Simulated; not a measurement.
**Computed properties of SrTe**

SrTe:
```
SrTe
1.0
    0.00000     3.34814     3.34814
    3.34814     0.00000     3.34814
    3.34814     3.34814     0.00000
Sr Te
1 1
Direct
  0.00000   0.00000   0.00000
  0.50000   0.50000   0.50000
```

Space group Fm-3m (No. 225), rock salt; conventional cell a = b = c = 6.6963 Å, α = β = γ = 90.00°.

Method: HSE06 (plane waves, PAW). The cell and atoms are relaxed at this level. Other levels are named where they apply.

**Cell and energy**

- Volume per atom = 37.53 Å³
- Density = 4.76 g/cm³

**Electronic structure**

Band gap: 2.48 eV (indirect)
Valence-band maximum: at Γ
Conduction-band minimum: at X (3 equivalent valleys)
Smallest direct gap on the standard path: 3.29 eV

**Mechanics**

- Bulk modulus (Birch–Murnaghan fit) = 34.3 GPa
- Pressure derivative B′ = 4.2

**Charges**

Bader charges: Sr +1.49, Te -1.49 e

Measured values beside these (the calculation is for a static lattice, so differences also hold thermal and zero-point effects unless the basis says static lattice):

| quantity | measured | HSE06 | basis and source |
|---|---|---|---|
| a (Å) | 6.659 | 6.696 | temperature not stated; as given in S. C. Rakesh Roshan, N. Yedukondalu, Rajmohan Muthaiah et al., ACS Applied Energy Materials (2021), arXiv:2110.13857 |
| B₀ (GPa) | 39.5 | 34.3 | temperature not stated; as given in S. C. Rakesh Roshan, N. Yedukondalu, Rajmohan Muthaiah et al., ACS Applied Energy Materials (2021), arXiv:2110.13857 |

The HSE06 relaxation kept the symmetry of its start. The hybrid was solved on a coarse mesh, the path and, where they were found, the r²SCAN edge points; its band edges are the extreme levels among these. Scalar-relativistic: spin–orbit coupling is off unless named, which matters more the heavier the elements.

Potentials: the later of the program's two PAW sets.
